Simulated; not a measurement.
# SiP+ (triplet): from Hartree-Fock to the top rungs at distance Si1–P2 = 2.390 Å, 6-31G

How much of the correlation energy of SiP+ (triplet) does each wave-function method recover here?

Computed with an electronic-structure code, Gaussian basis. Level: 6-31G, core rule «outside noble gas», up to 10 orbitals frozen.

Plan: UHF; CCSD(T) on ROHF; CCSD(T) on UHF; BCCD(T) on ROHF; CISD; CCSDT(Q) on ROHF; CCSDT(Q) on UHF; CISDTQ; CCSDTQ on ROHF; CCSDTQ on UHF; CASSCF and MRCISD+Q, 4 electrons in 4 orbitals; CASSCF and NEVPT2, 4 electrons in 4 orbitals; CASSCF and MRCISD+Q, 8 electrons in 8 orbitals; CASSCF and NEVPT2, 8 electrons in 8 orbitals; Full CI.

20 further runs of the same task are left out: 2 for a known fault of the program, 17 that didn't finish, 1 set aside as unsound or not needed.

## Step 1: What is computed

The geometry derives from a PBE0/def2-TZVP stationary point (not a proven minimum). One bond is set to the value named and the two fragments are kept rigid.

2 atoms, charge 1, spin multiplicity 3.

Atoms are counted from 1 here; the program's logs count them from 0.

Bond lengths: Si1–P2 2.390 Å.

In the tables R marks a restricted open-shell determinant and U an unrestricted one; 'pair' is the active space of 4 electrons in 4 orbitals; 'valence' is the active space of 8 electrons in 8 orbitals; energies count from the table's Hartree-Fock row.

## Step 2: UHF

in.yaml reads:

```yaml
crystal:
  periodic: [false, false, false]
  atoms:
    - {symbol: Si, position_ang: [0.000000, 0.000000, 0.000000]}
    - {symbol: P, position_ang: [0.000000, 0.000000, 2.390000]}
basis:
  gaussian: {orbitals: 6-31G}
total_charge: 1
magnetization: {spin_polarized: true, initial_magnetization: 2}
hamiltonian: {xc: hf}
output: {orbitals: {seedname: orbitals}}
```

The run is started by

```
> dft run in.yaml --threads 1 --pin off --events-out ev --progress --plain --max-ram 2393MiB
```

The log of the run:

```text
Functional definition: HF
  name "HF"
  cite "Fock, Z. Phys. 61, 126 (1930) doi:10.1007/BF01340294"
  parent pbe
  exchange = exact_x
  correlation = 0
280 factors; integrals over basis functions are off by at most 1.6e-4 eV
mean field evaluation 1: about -17119.0357 eV, gradient 1.4e1 eV
mean field evaluation 2: about -17119.0404 eV, gradient 1.4e1 eV
mean field evaluation 4: about -17121.4467 eV, gradient 1.8e0 eV
mean field evaluation 8: about -17121.4468 eV, gradient 5.8e-1 eV
mean field evaluation 16: about -17122.5770 eV, gradient 5.7e-5 eV
mean field evaluation 32: about -17122.5770 eV, gradient 3.1e-6 eV
mean field evaluation 64: about -17122.5729 eV, gradient 3.1e-3 eV
mean field evaluation 96: about -17122.5569 eV, gradient 1.0e-2 eV
mean field evaluation 128: about -17121.0054 eV, gradient 2.3e0 eV
mean field evaluation 160: about -17120.0232 eV, gradient 4.2e0 eV
mean field evaluation 192: about -17121.4799 eV, gradient 2.4e-2 eV
mean field evaluation 224: about -17106.6661 eV, gradient 1.4e1 eV
mean field -17122.57696073 eV, -629.2430972073 hartree, gradient 6.8e-6 eV, S^2 2.848089; 8 other end points of the search recorded, 0 dependent functions left out
reference -17122.57696073 eV, -629.2430972073 hartree; 15, 13 occupied and 11, 13 virtual orbitals, 280 factors
Total energy: -17122.57696073 eV, -629.2430972073 hartree
```

Run time: 0.69 s. Hardware: 1 thread of Arm Neoverse V2, shared host.

From the report: ⟨S²⟩ of the determinant 2.848 (pure triplet: 2.00). The determinant is far from a pure spin state, so its energy mixes those of several spin states (harmless only where they are near-degenerate, as at dissociation).

## Step 3: CCSD(T) on ROHF

in.yaml reads:

```yaml
crystal:
  periodic: [false, false, false]
  atoms:
    - {symbol: Si, position_ang: [0.000000, 0.000000, 0.000000]}
    - {symbol: P, position_ang: [0.000000, 0.000000, 2.390000]}
basis:
  gaussian: {orbitals: 6-31G}
total_charge: 1
magnetization: {spin_polarized: false, initial_magnetization: 2}
correlation: {method: ccsd_t, electrons: outside_noble_gas}
```

The command is unchanged.

The log of the run (excerpt; [...] marks lines left out):

```text
Functional definition: HF
  name "HF"
  cite "Fock, Z. Phys. 61, 126 (1930) doi:10.1007/BF01340294"
  parent pbe
[...]
280 factors; integrals over basis functions are off by at most 1.6e-4 eV
[...]
mean field -17122.49246036 eV, -629.2399918760 hartree, gradient 5.8e-6 eV, S^2 2.000000; 14 other end points of the search recorded, 0 dependent functions left out
[...]
determinant -17122.49246036 eV, -629.2399918760 hartree, with singles and doubles -17124.86678348 eV, -629.3272466412 hartree
determinant -17121.35373214 eV, -629.1981443858 hartree, with singles and doubles -17124.54100337 eV, -629.3152744430 hartree
determinant -17120.24473342 eV, -629.1573894344 hartree, with singles and doubles -17122.13828468 eV, -629.2269761598 hartree
determinant -17119.59411015 eV, -629.1334794704 hartree, with singles and doubles -17121.68547079 eV, -629.2103355561 hartree
[...]
determinant -17115.25843100 eV, -628.9741462005 hartree, with singles and doubles -17119.81853624 eV, -629.1417269771 hartree
determinant -17122.49246036 eV, -629.2399918760 hartree, with singles and doubles -17124.86551442 eV, -629.3272000043 hartree
determinant -17121.35373214 eV, -629.1981443858 hartree, with singles and doubles -17124.54420734 eV, -629.3153921869 hartree
unrestricted determinant -17122.57696073 eV, -629.2430972073 hartree, S^2 2.8481
10 core orbitals not correlated: weight in the atoms' cores, before any rotation towards them, 1.000 or more for the frozen orbitals, at most 0.000 for the correlated occupied ones
reference -17122.49246036 eV, -629.2399918760 hartree; 5, 3 occupied and 11, 13 virtual orbitals, 280 factors
second order -1.66816584 eV of doubles, -0.02321618 eV of singles
cycle   1  -2.37305120 eV  change    2.9e-6 eV  update   1.6e-6
perturbative correction -0.07278903 eV, -0.0026749474 hartree
Total energy: -17124.93830059 eV, -629.3298748465 hartree
```

It took 1.7 s on 1 thread of Arm Neoverse V2, shared host.

From the report: correlation -2.4458 eV; T1 0.049; largest double amplitude 0.11.

## Step 4: CCSD(T) on UHF

Changes to in.yaml since step 3:

```diff
@@ -8,3 +8,3 @@
 total_charge: 1
-magnetization: {spin_polarized: false, initial_magnetization: 2}
+magnetization: {spin_polarized: true, initial_magnetization: 2}
 correlation: {method: ccsd_t, electrons: outside_noble_gas}
```

Launched as before.

The log of the run (excerpt; [...] marks lines left out):

```text
Functional definition: HF
  name "HF"
  cite "Fock, Z. Phys. 61, 126 (1930) doi:10.1007/BF01340294"
  parent pbe
[...]
280 factors; integrals over basis functions are off by at most 1.6e-4 eV
[...]
mean field -17122.57696073 eV, -629.2430972073 hartree, gradient 2.5e-6 eV, S^2 2.848090; 18 other end points of the search recorded, 0 dependent functions left out
determinant -17122.57696073 eV, -629.2430972073 hartree, with singles and doubles -17124.55359305 eV, -629.3157371054 hartree
determinant -17122.57290034 eV, -629.2429479908 hartree, with singles and doubles -17124.83313522 eV, -629.3260100906 hartree
determinant -17122.55688945 eV, -629.2423596015 hartree, with singles and doubles -17124.87071027 eV, -629.3273909481 hartree
determinant -17122.54089879 eV, -629.2417719553 hartree, with singles and doubles -17124.68786962 eV, -629.3206716783 hartree
[...]
determinant -17122.57290034 eV, -629.2429479908 hartree, with singles and doubles -17124.87307153 eV, -629.3274777227 hartree
determinant -17122.55688945 eV, -629.2423596015 hartree, with singles and doubles -17124.86935440 eV, -629.3273411207 hartree
determinant -17122.54089879 eV, -629.2417719553 hartree, with singles and doubles -17124.89111563 eV, -629.3281408313 hartree
determinant -17121.85415377 eV, -629.2165345415 hartree, with singles and doubles -17124.58569635 eV, -629.3169168796 hartree
10 core orbitals not correlated: weight in the atoms' cores, before any rotation towards them, 1.000 or more for the frozen orbitals, at most 0.000 for the correlated occupied ones
reference -17122.55688945 eV, -629.2423596015 hartree; 5, 3 occupied and 11, 13 virtual orbitals, 280 factors
second order -1.60828950 eV of doubles, -0.00000000 eV of singles
cycle   1  -2.31246213 eV  change    2.8e-6 eV  update   2.6e-6
perturbative correction -0.06908155 eV, -0.0025387000 hartree
Total energy: -17124.93843313 eV, -629.3298797173 hartree
```

Run time: 3 s. Hardware: 1 thread of Arm Neoverse V2, shared host.

From the report: ⟨S²⟩ of the determinant 2.038 (pure triplet: 2.00); correlation -2.3815 eV; T1 0.052; largest double amplitude 0.11.

## Step 5: BCCD(T) on ROHF

Changes to in.yaml since step 4:

```diff
@@ -8,3 +8,3 @@
 total_charge: 1
-magnetization: {spin_polarized: true, initial_magnetization: 2}
-correlation: {method: ccsd_t, electrons: outside_noble_gas}
+magnetization: {spin_polarized: false, initial_magnetization: 2}
+correlation: {method: bccd_t, electrons: outside_noble_gas}
```

Launched as before.

The log of the run (excerpt; [...] marks lines left out):

```text
Functional definition: HF
  name "HF"
  cite "Fock, Z. Phys. 61, 126 (1930) doi:10.1007/BF01340294"
  parent pbe
[...]
280 factors; integrals over basis functions are off by at most 1.6e-4 eV
[...]
mean field -17122.49246036 eV, -629.2399918760 hartree, gradient 5.8e-6 eV, S^2 2.000000; 14 other end points of the search recorded, 0 dependent functions left out
[...]
determinant -17122.49246036 eV, -629.2399918760 hartree, with singles and doubles -17124.86678348 eV, -629.3272466412 hartree
determinant -17121.35373214 eV, -629.1981443858 hartree, with singles and doubles -17124.54100337 eV, -629.3152744430 hartree
determinant -17120.24473342 eV, -629.1573894344 hartree, with singles and doubles -17122.13828468 eV, -629.2269761598 hartree
determinant -17119.59411015 eV, -629.1334794704 hartree, with singles and doubles -17121.68547079 eV, -629.2103355561 hartree
[...]
determinant -17115.25843100 eV, -628.9741462005 hartree, with singles and doubles -17119.81853624 eV, -629.1417269771 hartree
determinant -17122.49246036 eV, -629.2399918760 hartree, with singles and doubles -17124.86551442 eV, -629.3272000043 hartree
determinant -17121.35373214 eV, -629.1981443858 hartree, with singles and doubles -17124.54420734 eV, -629.3153921869 hartree
unrestricted determinant -17122.57696073 eV, -629.2430972073 hartree, S^2 2.8481
10 core orbitals not correlated: weight in the atoms' cores, before any rotation towards them, 1.000 or more for the frozen orbitals, at most 0.000 for the correlated occupied ones
reference -17122.49246036 eV, -629.2399918760 hartree; 5, 3 occupied and 11, 13 virtual orbitals, 280 factors
second order -1.66816584 eV of doubles, -0.02321618 eV of singles
cycle   1  -2.35467058 eV  change    1.8e-2 eV  update   2.4e-2
[...]
cycle  10  -2.34354488 eV  change    1.2e-6 eV  update   5.1e-6
perturbative correction -0.09985011 eV, -0.0036694237 hartree
Total energy: -17124.93585534 eV, -629.3297849854 hartree
```

Run time: 1.8 s. Hardware: 1 thread of Arm Neoverse V2, shared host.

From the report: correlation -2.4434 eV; largest double amplitude 0.10.

## Step 6: CISD

Changes to in.yaml since step 5:

```diff
@@ -9,2 +9,2 @@
 magnetization: {spin_polarized: false, initial_magnetization: 2}
-correlation: {method: bccd_t, electrons: outside_noble_gas}
+correlation: {active_space: {ras: {orbitals: [3, 2, 11], electrons: 8, max_holes: 2, max_particles: 2}, fixed_orbitals: true}}
```

Launched as before.

The log of the run:

```text
Functional definition: HF
  name "HF"
  cite "Fock, Z. Phys. 61, 126 (1930) doi:10.1007/BF01340294"
  parent pbe
  exchange = exact_x
  correlation = 0
280 factors; integrals over basis functions are off by at most 1.6e-4 eV
mean field evaluation 1: about -17121.6798 eV, gradient 1.1e1 eV
mean field evaluation 2: about -17121.6829 eV, gradient 1.1e1 eV
mean field evaluation 4: about -17122.3671 eV, gradient 2.7e0 eV
mean field evaluation 8: about -17122.4914 eV, gradient 1.9e-1 eV
mean field evaluation 16: about -17115.2603 eV, gradient 1.4e-2 eV
mean field evaluation 32: about -17121.8892 eV, gradient 1.4e0 eV
mean field evaluation 64: about -17121.3537 eV, gradient 1.9e-2 eV
mean field -17122.49246036 eV, -629.2399918760 hartree, gradient 5.8e-6 eV, S^2 2.000000; 10 other end points of the search recorded, 0 dependent functions left out
reference -17122.49246036 eV, -629.2399918760 hartree; 15, 13 occupied and 11, 13 virtual orbitals, 280 factors
state -17124.75323118 eV, -629.3230736711 hartree
Total energy: -17124.75323118 eV, -629.3230736711 hartree
```

Wall time 0.87 s (1 thread of Arm Neoverse V2, shared host).

From the report: 2,750 determinants.

## Step 7: CCSDT(Q) on ROHF

Changes to in.yaml since step 6:

```diff
@@ -9,2 +9,2 @@
 magnetization: {spin_polarized: false, initial_magnetization: 2}
-correlation: {active_space: {ras: {orbitals: [3, 2, 11], electrons: 8, max_holes: 2, max_particles: 2}, fixed_orbitals: true}}
+correlation: {method: ccsdt_q, electrons: outside_noble_gas}
```

The command is unchanged.

The log of the run (excerpt; [...] marks lines left out):

```text
Functional definition: HF
  name "HF"
  cite "Fock, Z. Phys. 61, 126 (1930) doi:10.1007/BF01340294"
  parent pbe
[...]
495 factors; integrals over basis functions are off by at most 5.5e-8 eV
[...]
mean field -17122.49254536 eV, -629.2399949997 hartree, gradient 5.7e-6 eV, S^2 2.000000; 14 other end points of the search recorded, 0 dependent functions left out
[...]
determinant -17122.49254536 eV, -629.2399949997 hartree, with singles and doubles -17124.86687982 eV, -629.3272501818 hartree
determinant -17121.35386890 eV, -629.1981494116 hartree, with singles and doubles -17124.54111377 eV, -629.3152785001 hartree
determinant -17120.24483682 eV, -629.1573932345 hartree, with singles and doubles -17122.13839159 eV, -629.2269800886 hartree
determinant -17119.59425148 eV, -629.1334846641 hartree, with singles and doubles -17121.68561758 eV, -629.2103409506 hartree
[...]
determinant -17115.25868732 eV, -628.9741556201 hartree, with singles and doubles -17119.81871422 eV, -629.1417335177 hartree
determinant -17122.49254536 eV, -629.2399949997 hartree, with singles and doubles -17124.86561073 eV, -629.3272035435 hartree
determinant -17121.35386890 eV, -629.1981494116 hartree, with singles and doubles -17124.54431725 eV, -629.3153962261 hartree
unrestricted determinant -17122.57705096 eV, -629.2431005232 hartree, S^2 2.8481
10 core orbitals not correlated: weight in the atoms' cores, before any rotation towards them, 1.000 or more for the frozen orbitals, at most 0.000 for the correlated occupied ones
reference -17122.49254536 eV, -629.2399949997 hartree; 5, 3 occupied and 11, 13 virtual orbitals, 495 factors
second order -1.66822790 eV of doubles, -0.02321350 eV of singles
cycle   1  -2.06295453 eV  change   -3.7e-1 eV  update   1.0e-1
[...]
cycle  17  -2.47862996 eV  change    3.5e-7 eV  update   7.5e-7
perturbative correction -0.00514847 eV, -0.0001892027 hartree
Total energy: -17124.97632379 eV, -629.3312721735 hartree
```

Wall time 4.1 s (1 thread of Arm Neoverse V2, shared host).

From the report: correlation -2.4838 eV; T1 0.049; largest double amplitude 0.11.

## Step 8: CCSDT(Q) on UHF

Changes to in.yaml since step 7:

```diff
@@ -8,3 +8,3 @@
 total_charge: 1
-magnetization: {spin_polarized: false, initial_magnetization: 2}
+magnetization: {spin_polarized: true, initial_magnetization: 2}
 correlation: {method: ccsdt_q, electrons: outside_noble_gas}
```

Launched as before.

The log of the run (excerpt; [...] marks lines left out):

```text
Functional definition: HF
  name "HF"
  cite "Fock, Z. Phys. 61, 126 (1930) doi:10.1007/BF01340294"
  parent pbe
[...]
495 factors; integrals over basis functions are off by at most 5.5e-8 eV
[...]
mean field -17122.57705096 eV, -629.2431005232 hartree, gradient 2.9e-6 eV, S^2 2.848081; 18 other end points of the search recorded, 0 dependent functions left out
determinant -17122.57705096 eV, -629.2431005232 hartree, with singles and doubles -17124.55370439 eV, -629.3157411970 hartree
determinant -17122.57298271 eV, -629.2429510177 hartree, with singles and doubles -17124.83322847 eV, -629.3260135174 hartree
determinant -17122.55696696 eV, -629.2423624500 hartree, with singles and doubles -17124.87080749 eV, -629.3273945208 hartree
determinant -17122.54098745 eV, -629.2417752138 hartree, with singles and doubles -17124.68798021 eV, -629.3206757423 hartree
[...]
determinant -17122.55696696 eV, -629.2423624500 hartree, with singles and doubles -17124.86945122 eV, -629.3273446787 hartree
determinant -17122.54098745 eV, -629.2417752138 hartree, with singles and doubles -17124.89121400 eV, -629.3281444463 hartree
determinant -17121.85431393 eV, -629.2165404273 hartree, with singles and doubles -17124.58581728 eV, -629.3169213240 hartree
10 core orbitals not correlated: weight in the atoms' cores, before any rotation towards them, 1.000 or more for the frozen orbitals, at most 0.000 for the correlated occupied ones
reference -17122.55696696 eV, -629.2423624500 hartree; 5, 3 occupied and 11, 13 virtual orbitals, 495 factors
second order -1.60835032 eV of doubles, -0.00000000 eV of singles
cycle   1  -1.97774722 eV  change   -3.7e-1 eV  update   9.9e-2
[...]
cycle  17  -2.41475731 eV  change    1.5e-7 eV  update   8.2e-7
perturbative correction -0.00732062 eV, -0.0002690279 hartree
Total energy: -17124.97904490 eV, -629.3313721722 hartree
```

Run time: 6 s. Hardware: 1 thread of Arm Neoverse V2, shared host.

From the report: ⟨S²⟩ of the determinant 2.038 (pure triplet: 2.00); correlation -2.4221 eV; T1 0.052; largest double amplitude 0.11.

## Step 9: CISDTQ

in.yaml reads:

```yaml
crystal:
  periodic: [false, false, false]
  atoms:
    - {symbol: Si, position_ang: [0.000000, 0.000000, 0.000000]}
    - {symbol: P, position_ang: [0.000000, 0.000000, 2.390000]}
basis:
  gaussian: {orbitals: 6-31G}
total_charge: 1
magnetization: {spin_polarized: false, initial_magnetization: 2}
correlation: {active_space: {ras: {orbitals: [3, 2, 11], electrons: 8, max_holes: 4, max_particles: 4}, fixed_orbitals: true}}
```

The command is unchanged.

The log of the run:

```text
Functional definition: HF
  name "HF"
  cite "Fock, Z. Phys. 61, 126 (1930) doi:10.1007/BF01340294"
  parent pbe
  exchange = exact_x
  correlation = 0
280 factors; integrals over basis functions are off by at most 1.6e-4 eV
mean field evaluation 1: about -17121.6798 eV, gradient 1.1e1 eV
mean field evaluation 2: about -17121.6829 eV, gradient 1.1e1 eV
mean field evaluation 4: about -17122.3671 eV, gradient 2.7e0 eV
mean field evaluation 8: about -17122.4914 eV, gradient 1.9e-1 eV
mean field evaluation 16: about -17115.2603 eV, gradient 1.4e-2 eV
mean field evaluation 32: about -17121.8892 eV, gradient 1.4e0 eV
mean field evaluation 64: about -17121.3537 eV, gradient 1.9e-2 eV
mean field -17122.49246036 eV, -629.2399918760 hartree, gradient 5.8e-6 eV, S^2 2.000000; 10 other end points of the search recorded, 0 dependent functions left out
reference -17122.49246036 eV, -629.2399918760 hartree; 15, 13 occupied and 11, 13 virtual orbitals, 280 factors
state -17124.97160814 eV, -629.3310988764 hartree
Total energy: -17124.97160814 eV, -629.3310988764 hartree
```

Run time: 2.7 s. Hardware: 1 thread of Arm Neoverse V2, shared host.

From the report: 142,604 determinants.

## Step 10: CCSDTQ on ROHF

Changes to in.yaml since step 9:

```diff
@@ -9,2 +9,2 @@
 magnetization: {spin_polarized: false, initial_magnetization: 2}
-correlation: {active_space: {ras: {orbitals: [3, 2, 11], electrons: 8, max_holes: 4, max_particles: 4}, fixed_orbitals: true}}
+correlation: {method: ccsdtq, electrons: outside_noble_gas}
```

The command is unchanged.

The log of the run (excerpt; [...] marks lines left out):

```text
Functional definition: HF
  name "HF"
  cite "Fock, Z. Phys. 61, 126 (1930) doi:10.1007/BF01340294"
  parent pbe
[...]
495 factors; integrals over basis functions are off by at most 5.5e-8 eV
[...]
mean field -17122.49254536 eV, -629.2399949997 hartree, gradient 5.7e-6 eV, S^2 2.000000; 14 other end points of the search recorded, 0 dependent functions left out
[...]
determinant -17122.49254536 eV, -629.2399949997 hartree, with singles and doubles -17124.86687982 eV, -629.3272501818 hartree
determinant -17121.35386890 eV, -629.1981494116 hartree, with singles and doubles -17124.54111377 eV, -629.3152785001 hartree
determinant -17120.24483682 eV, -629.1573932345 hartree, with singles and doubles -17122.13839159 eV, -629.2269800886 hartree
determinant -17119.59425148 eV, -629.1334846641 hartree, with singles and doubles -17121.68561758 eV, -629.2103409506 hartree
[...]
determinant -17115.25868732 eV, -628.9741556201 hartree, with singles and doubles -17119.81871422 eV, -629.1417335177 hartree
determinant -17122.49254536 eV, -629.2399949997 hartree, with singles and doubles -17124.86561073 eV, -629.3272035435 hartree
determinant -17121.35386890 eV, -629.1981494116 hartree, with singles and doubles -17124.54431725 eV, -629.3153962261 hartree
unrestricted determinant -17122.57705096 eV, -629.2431005232 hartree, S^2 2.8481
10 core orbitals not correlated: weight in the atoms' cores, before any rotation towards them, 1.000 or more for the frozen orbitals, at most 0.000 for the correlated occupied ones
reference -17122.49254536 eV, -629.2399949997 hartree; 5, 3 occupied and 11, 13 virtual orbitals, 495 factors
second order -1.66822790 eV of doubles, -0.02321350 eV of singles
cycle   1  -2.06295453 eV  change   -3.7e-1 eV  update   1.0e-1
[...]
cycle  21  -2.48441837 eV  change   -4.3e-7 eV  update   2.3e-7
Total energy: -17124.97696373 eV, -629.3312956908 hartree
```

Wall time 18 s (1 thread of Arm Neoverse V2, shared host).

From the report: correlation -2.4844 eV; T1 0.049; largest double amplitude 0.11.

[end of part 1 of 2]
